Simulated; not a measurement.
**AlSiH5 (singlet): PBE, r2SCAN, PBE0, B3LYP, r2SCANh over a scan of the distance Al1–H4 along a hydrogen transfer, cc-pVTZ**

How well do these functionals follow the top wave-function level for AlSiH5 (singlet) over a scan of the distance Al1–H4 along a hydrogen transfer?

Method: cc-pVTZ, all electrons in the functionals; program: unnamed code, Gaussian basis.

The runs, in order: PBE, r2SCAN, PBE0, B3LYP, r2SCANh, at 1.586 Å; 1.701 Å; 1.931 Å; 2.161 Å; 2.391 Å.

### 1 The geometry

The geometry derives from fragments relaxed apart (PBE0/def2-TZVP) and kept rigid, so it is no stationary point. A hydrogen atom is moved between rigid fragments.

7 atoms, charge 0, spin multiplicity 1.

Atoms are counted from 1 here; the program's logs count them from 0.

Bond lengths: Al1–H2 1.586 Å, Al1–H3 1.586 Å, Al1–H4 1.586 Å, Si5–H6 1.526 Å, Si5–H7 1.526 Å. Angles: H2–Al1–H3 120.0°, H2–Al1–H4 120.0°, H3–Al1–H4 120.0°, H6–Si5–H7 91.2°.

No dispersion term is added. B3LYP takes the VWN-RPA correlation.

The geometry shown and the zero of energy belong to the point 1.586 Å. The yardstick, UCCSD(T), and other wave-function levels (R restricted, U unrestricted, valence and pair active spaces) come from earlier runs.

### 2 PBE, 1.586 Å

in.yaml

```yaml
crystal:
  periodic: [false, false, false]
  atoms:
    - {symbol: Al, position_ang: [-1.939092, 0.029322, 0.000000]}
    - {symbol: H, position_ang: [-2.732015, 1.402706, 0.000000]}
    - {symbol: H, position_ang: [-2.732016, -1.344062, 0.000000]}
    - {symbol: H, position_ang: [-0.353244, 0.029322, 0.000000]}
    - {symbol: Si, position_ang: [1.891908, 0.029322, 0.000000]}
    - {symbol: H, position_ang: [2.504089, -0.844962, 1.090012]}
    - {symbol: H, position_ang: [2.504089, -0.844962, -1.090012]}
basis:
  gaussian: {orbitals: cc-pVTZ}
magnetization: {spin_polarized: true, initial_magnetization: 0}
hamiltonian: {xc: {name: PBE}}
output: {orbitals: {seedname: orbitals}}
```

Started as:

```bash
> dft run in.yaml --threads 2 --pin off --events-out ev --progress --plain --max-ram 15360MiB --backend cuda --devices 0, --max-vram 18GiB
```

Output, shortened:

```text
Functional definition: PBE
  name "PBE"
  cite "Perdew, Burke & Ernzerhof, Phys. Rev. Lett. 77, 3865 (1996) doi:10.1103/PhysRevLett.77.3865"
  parent pbe
[...]
848 factors; their error is unknown
[...]
mean field -14544.92630040 eV, -534.5161826344 hartree, gradient 4.6e-6 eV, S^2 0.000000; 1 other end points of the search recorded, 0 dependent functions left out
reference -14544.92634761 eV, -534.5161843693 hartree; 16, 16 occupied and 122, 122 virtual orbitals, 848 factors
Total energy: -14544.92634761 eV, -534.5161843693 hartree
```

Wall time 3.1 s (1 × H100 (card shared with other runs) with 2 threads of AMD EPYC 7R13, shared host); peak host memory 0.78 GiB.

From the report: ⟨S²⟩ of the determinant 0.000 (pure singlet: 0.00).

### 3 PBE, 1.701 Å

in.yaml

```yaml
crystal:
  periodic: [false, false, false]
  atoms:
    - {symbol: Al, position_ang: [-1.941023, 0.029322, 0.000000]}
    - {symbol: H, position_ang: [-2.733946, 1.402706, 0.000000]}
    - {symbol: H, position_ang: [-2.733947, -1.344062, 0.000000]}
    - {symbol: H, position_ang: [-0.240023, 0.029322, 0.000000]}
    - {symbol: Si, position_ang: [1.889977, 0.029322, 0.000000]}
    - {symbol: H, position_ang: [2.502158, -0.844962, 1.090012]}
    - {symbol: H, position_ang: [2.502158, -0.844962, -1.090012]}
basis:
  gaussian: {orbitals: cc-pVTZ}
magnetization: {spin_polarized: true, initial_magnetization: 0}
hamiltonian: {xc: {name: PBE}}
output: {orbitals: {seedname: orbitals}}
```

Same command.

Output, shortened:

```text
Functional definition: PBE
  name "PBE"
  cite "Perdew, Burke & Ernzerhof, Phys. Rev. Lett. 77, 3865 (1996) doi:10.1103/PhysRevLett.77.3865"
  parent pbe
[...]
848 factors; their error is unknown
[...]
mean field -14544.95753272 eV, -534.5173304012 hartree, gradient 3.2e-5 eV, S^2 0.000000; 4 other end points of the search recorded, 0 dependent functions left out
reference -14544.95757982 eV, -534.5173321321 hartree; 16, 16 occupied and 122, 122 virtual orbitals, 848 factors
Total energy: -14544.95757982 eV, -534.5173321321 hartree
```

Wall time 3.5 s (1 × H100 (card shared with other runs) with 2 threads of AMD EPYC 7R13, shared host); peak host memory 0.79 GiB.

From the report: ⟨S²⟩ of the determinant 0.000 (pure singlet: 0.00).

From 1.586 Å: -0.7 kcal/mol.

### 4 PBE, 1.931 Å

in.yaml

```yaml
crystal:
  periodic: [false, false, false]
  atoms:
    - {symbol: Al, position_ang: [-1.944879, 0.029322, 0.000000]}
    - {symbol: H, position_ang: [-2.737803, 1.402706, 0.000000]}
    - {symbol: H, position_ang: [-2.737803, -1.344062, 0.000000]}
    - {symbol: H, position_ang: [-0.013879, 0.029322, 0.000000]}
    - {symbol: Si, position_ang: [1.886121, 0.029322, 0.000000]}
    - {symbol: H, position_ang: [2.498301, -0.844962, 1.090012]}
    - {symbol: H, position_ang: [2.498301, -0.844962, -1.090012]}
basis:
  gaussian: {orbitals: cc-pVTZ}
magnetization: {spin_polarized: true, initial_magnetization: 0}
hamiltonian: {xc: {name: PBE}}
output: {orbitals: {seedname: orbitals}}
```

The command is unchanged.

Output, shortened:

```text
Functional definition: PBE
  name "PBE"
  cite "Perdew, Burke & Ernzerhof, Phys. Rev. Lett. 77, 3865 (1996) doi:10.1103/PhysRevLett.77.3865"
  parent pbe
[...]
848 factors; their error is unknown
[...]
mean field -14544.84519078 eV, -534.5132019111 hartree, gradient 1.5e-5 eV, S^2 0.000000; 5 other end points of the search recorded, 0 dependent functions left out
reference -14544.84523780 eV, -534.5132036389 hartree; 16, 16 occupied and 122, 122 virtual orbitals, 848 factors
Total energy: -14544.84523780 eV, -534.5132036389 hartree
```

Run time: 7.5 s. Hardware: 1 × H100 (card shared with other runs) with 2 threads of AMD EPYC 7R13, shared host; peak host memory 0.79 GiB.

From the report: ⟨S²⟩ of the determinant 0.000 (pure singlet: 0.00).

From 1.586 Å: +1.9 kcal/mol.

### 5 PBE, 2.161 Å

in.yaml

```yaml
crystal:
  periodic: [false, false, false]
  atoms:
    - {symbol: Al, position_ang: [-1.948736, 0.029322, 0.000000]}
    - {symbol: H, position_ang: [-2.741660, 1.402706, 0.000000]}
    - {symbol: H, position_ang: [-2.741660, -1.344062, 0.000000]}
    - {symbol: H, position_ang: [0.212264, 0.029322, 0.000000]}
    - {symbol: Si, position_ang: [1.882264, 0.029322, 0.000000]}
    - {symbol: H, position_ang: [2.494444, -0.844962, 1.090012]}
    - {symbol: H, position_ang: [2.494444, -0.844962, -1.090012]}
basis:
  gaussian: {orbitals: cc-pVTZ}
magnetization: {spin_polarized: true, initial_magnetization: 0}
hamiltonian: {xc: {name: PBE}}
output: {orbitals: {seedname: orbitals}}
```

Launched as before.

Output, shortened:

```text
Functional definition: PBE
  name "PBE"
  cite "Perdew, Burke & Ernzerhof, Phys. Rev. Lett. 77, 3865 (1996) doi:10.1103/PhysRevLett.77.3865"
  parent pbe
[...]
848 factors; their error is unknown
[...]
mean field -14544.68634963 eV, -534.5073646065 hartree, gradient 2.0e-6 eV, S^2 0.057950; 10 other end points of the search recorded, 0 dependent functions left out
reference -14544.68639701 eV, -534.5073663476 hartree; 16, 16 occupied and 122, 122 virtual orbitals, 848 factors
Total energy: -14544.68639701 eV, -534.5073663476 hartree
```

Run time: 13 s. Hardware: 1 × H100 (card shared with other runs) with 2 threads of AMD EPYC 7R13, shared host; peak host memory 0.79 GiB.

From the report: ⟨S²⟩ of the determinant 0.058 (pure singlet: 0.00).

From 1.586 Å: +5.5 kcal/mol.

### 6 PBE, 2.391 Å

in.yaml

```yaml
crystal:
  periodic: [false, false, false]
  atoms:
    - {symbol: Al, position_ang: [-1.952593, 0.029322, 0.000000]}
    - {symbol: H, position_ang: [-2.745517, 1.402706, 0.000000]}
    - {symbol: H, position_ang: [-2.745517, -1.344062, 0.000000]}
    - {symbol: H, position_ang: [0.438407, 0.029322, 0.000000]}
    - {symbol: Si, position_ang: [1.878407, 0.029322, 0.000000]}
    - {symbol: H, position_ang: [2.490587, -0.844962, 1.090012]}
    - {symbol: H, position_ang: [2.490587, -0.844962, -1.090012]}
basis:
  gaussian: {orbitals: cc-pVTZ}
magnetization: {spin_polarized: true, initial_magnetization: 0}
hamiltonian: {xc: {name: PBE}}
output: {orbitals: {seedname: orbitals}}
```

Same command.

Output, shortened:

```text
Functional definition: PBE
  name "PBE"
  cite "Perdew, Burke & Ernzerhof, Phys. Rev. Lett. 77, 3865 (1996) doi:10.1103/PhysRevLett.77.3865"
  parent pbe
[...]
848 factors; their error is unknown
[...]
mean field -14544.39024029 eV, -534.4964827888 hartree, gradient 2.5e-5 eV, S^2 0.523125; 12 other end points of the search recorded, 0 dependent functions left out
reference -14544.39028906 eV, -534.4964845813 hartree; 16, 16 occupied and 122, 122 virtual orbitals, 848 factors
Total energy: -14544.39028906 eV, -534.4964845813 hartree
```

Wall time 17 s (1 × H100 (card shared with other runs) with 2 threads of AMD EPYC 7R13, shared host); peak host memory 0.78 GiB.

From the report: ⟨S²⟩ of the determinant 0.523 (pure singlet: 0.00). The determinant is far from a pure spin state, so its energy mixes those of several spin states (harmless only where they are near-degenerate, as at dissociation).

From 1.586 Å: +12.4 kcal/mol.

### 7 r2SCAN, 1.586 Å

in.yaml

```yaml
crystal:
  periodic: [false, false, false]
  atoms:
    - {symbol: Al, position_ang: [-1.939092, 0.029322, 0.000000]}
    - {symbol: H, position_ang: [-2.732015, 1.402706, 0.000000]}
    - {symbol: H, position_ang: [-2.732016, -1.344062, 0.000000]}
    - {symbol: H, position_ang: [-0.353244, 0.029322, 0.000000]}
    - {symbol: Si, position_ang: [1.891908, 0.029322, 0.000000]}
    - {symbol: H, position_ang: [2.504089, -0.844962, 1.090012]}
    - {symbol: H, position_ang: [2.504089, -0.844962, -1.090012]}
basis:
  gaussian: {orbitals: cc-pVTZ}
magnetization: {spin_polarized: true, initial_magnetization: 0}
hamiltonian: {xc: {name: r2SCAN}}
```

Same command.

Output, shortened:

```text
Functional definition: r2SCAN
  name "r2SCAN"
  cite "Furness, Kaplan, Ning, Perdew & Sun, J. Phys. Chem. Lett. 11, 8208 (2020) doi:10.1021/acs.jpclett.0c02405"
  cite "Furness, Kaplan, Ning, Perdew & Sun, J. Phys. Chem. Lett. 11, 9248 (2020) doi:10.1021/acs.jpclett.0c03077"
  parent r2scan
[...]
848 factors; their error is unknown
[...]
mean field -14551.41562266 eV, -534.7546608289 hartree, gradient 3.8e-6 eV, S^2 0.000000; 1 other end points of the search recorded, 0 dependent functions left out
reference -14551.41564095 eV, -534.7546615012 hartree; 16, 16 occupied and 122, 122 virtual orbitals, 848 factors
Total energy: -14551.41564095 eV, -534.7546615012 hartree
```

Run time: 4 s. Hardware: 1 × H100 (card shared with other runs) with 2 threads of AMD EPYC 7R13, shared host; peak host memory 0.83 GiB.

From the report: ⟨S²⟩ of the determinant 0.000 (pure singlet: 0.00).

### 8 r2SCAN, 1.701 Å

in.yaml

```yaml
crystal:
  periodic: [false, false, false]
  atoms:
    - {symbol: Al, position_ang: [-1.941023, 0.029322, 0.000000]}
    - {symbol: H, position_ang: [-2.733946, 1.402706, 0.000000]}
    - {symbol: H, position_ang: [-2.733947, -1.344062, 0.000000]}
    - {symbol: H, position_ang: [-0.240023, 0.029322, 0.000000]}
    - {symbol: Si, position_ang: [1.889977, 0.029322, 0.000000]}
    - {symbol: H, position_ang: [2.502158, -0.844962, 1.090012]}
    - {symbol: H, position_ang: [2.502158, -0.844962, -1.090012]}
basis:
  gaussian: {orbitals: cc-pVTZ}
magnetization: {spin_polarized: true, initial_magnetization: 0}
hamiltonian: {xc: {name: r2SCAN}}
output: {forces: true}
```

Launched as before.

Output, shortened:

```text
Functional definition: r2SCAN
  name "r2SCAN"
  cite "Furness, Kaplan, Ning, Perdew & Sun, J. Phys. Chem. Lett. 11, 8208 (2020) doi:10.1021/acs.jpclett.0c02405"
  cite "Furness, Kaplan, Ning, Perdew & Sun, J. Phys. Chem. Lett. 11, 9248 (2020) doi:10.1021/acs.jpclett.0c03077"
  parent r2scan
[...]
848 factors; their error is unknown
[...]
Atom 3 at    -0.240023     0.029322     0.000000 Å, force    -0.287558    -0.226751    -0.000000 eV/Å
Atom 4 at     1.889977     0.029322     0.000000 Å, force     0.494235     0.963414    -0.000000 eV/Å
Atom 5 at     2.502158    -0.844962     1.090012 Å, force    -0.367338    -0.281535     0.095030 eV/Å
Atom 6 at     2.502158    -0.844962    -1.090012 Å, force    -0.367338    -0.281535    -0.095030 eV/Å
Dipole moment:    -0.449772    -0.018210     0.000000 e Å
```

It took 3.1 s on 1 × H100 (card shared with other runs) with 2 threads of AMD EPYC 7R13, shared host; peak host memory 0.83 GiB.

From the report: ⟨S²⟩ of the determinant 0.000 (pure singlet: 0.00).

From 1.586 Å: -0.3 kcal/mol.

### 9 r2SCAN, 1.931 Å

in.yaml

```yaml
crystal:
  periodic: [false, false, false]
  atoms:
    - {symbol: Al, position_ang: [-1.944879, 0.029322, 0.000000]}
    - {symbol: H, position_ang: [-2.737803, 1.402706, 0.000000]}
    - {symbol: H, position_ang: [-2.737803, -1.344062, 0.000000]}
    - {symbol: H, position_ang: [-0.013879, 0.029322, 0.000000]}
    - {symbol: Si, position_ang: [1.886121, 0.029322, 0.000000]}
    - {symbol: H, position_ang: [2.498301, -0.844962, 1.090012]}
    - {symbol: H, position_ang: [2.498301, -0.844962, -1.090012]}
basis:
  gaussian: {orbitals: cc-pVTZ}
magnetization: {spin_polarized: true, initial_magnetization: 0}
hamiltonian: {xc: {name: r2SCAN}}
output: {forces: true}
```

Same command.

Output, shortened:

```text
Functional definition: r2SCAN
  name "r2SCAN"
  cite "Furness, Kaplan, Ning, Perdew & Sun, J. Phys. Chem. Lett. 11, 8208 (2020) doi:10.1021/acs.jpclett.0c02405"
  cite "Furness, Kaplan, Ning, Perdew & Sun, J. Phys. Chem. Lett. 11, 9248 (2020) doi:10.1021/acs.jpclett.0c03077"
  parent r2scan
[...]
848 factors; their error is unknown
[...]
Atom 3 at    -0.013879     0.029322     0.000000 Å, force    -0.791791    -0.140879    -0.000000 eV/Å
Atom 4 at     1.886121     0.029322     0.000000 Å, force     0.470034     0.848004     0.000000 eV/Å
Atom 5 at     2.498301    -0.844962     1.090012 Å, force    -0.478448    -0.213154     0.119799 eV/Å
Atom 6 at     2.498301    -0.844962    -1.090012 Å, force    -0.478448    -0.213154    -0.119799 eV/Å
Dipole moment:    -0.579446     0.009118    -0.000000 e Å
```

Wall time 21 s (1 × H100 (card shared with other runs) with 2 threads of AMD EPYC 7R13, shared host); peak host memory 0.82 GiB.

From the report: ⟨S²⟩ of the determinant 0.002 (pure singlet: 0.00).

From 1.586 Å: +3.1 kcal/mol.

### 10 r2SCAN, 2.161 Å

in.yaml

```yaml
crystal:
  periodic: [false, false, false]
  atoms:
    - {symbol: Al, position_ang: [-1.948736, 0.029322, 0.000000]}
    - {symbol: H, position_ang: [-2.741660, 1.402706, 0.000000]}
    - {symbol: H, position_ang: [-2.741660, -1.344062, 0.000000]}
    - {symbol: H, position_ang: [0.212264, 0.029322, 0.000000]}
    - {symbol: Si, position_ang: [1.882264, 0.029322, 0.000000]}
    - {symbol: H, position_ang: [2.494444, -0.844962, 1.090012]}
    - {symbol: H, position_ang: [2.494444, -0.844962, -1.090012]}
basis:
  gaussian: {orbitals: cc-pVTZ}
magnetization: {spin_polarized: true, initial_magnetization: 0}
hamiltonian: {xc: {name: r2SCAN}}
```

The command is unchanged.

Output, shortened:

```text
Functional definition: r2SCAN
  name "r2SCAN"
  cite "Furness, Kaplan, Ning, Perdew & Sun, J. Phys. Chem. Lett. 11, 8208 (2020) doi:10.1021/acs.jpclett.0c02405"
  cite "Furness, Kaplan, Ning, Perdew & Sun, J. Phys. Chem. Lett. 11, 9248 (2020) doi:10.1021/acs.jpclett.0c03077"
  parent r2scan
[...]
848 factors; their error is unknown
[...]
mean field -14551.15518168 eV, -534.7450897994 hartree, gradient 4.5e-5 eV, S^2 0.430716; 8 other end points of the search recorded, 0 dependent functions left out
reference -14551.15520033 eV, -534.7450904847 hartree; 16, 16 occupied and 122, 122 virtual orbitals, 848 factors
Total energy: -14551.15520033 eV, -534.7450904847 hartree
```

Run time: 11 s. Hardware: 1 × H100 (card shared with other runs) with 2 threads of AMD EPYC 7R13, shared host; peak host memory 0.82 GiB.

From the report: ⟨S²⟩ of the determinant 0.431 (pure singlet: 0.00).

From 1.586 Å: +6.0 kcal/mol.

(Part 1 of 3 ends here.)
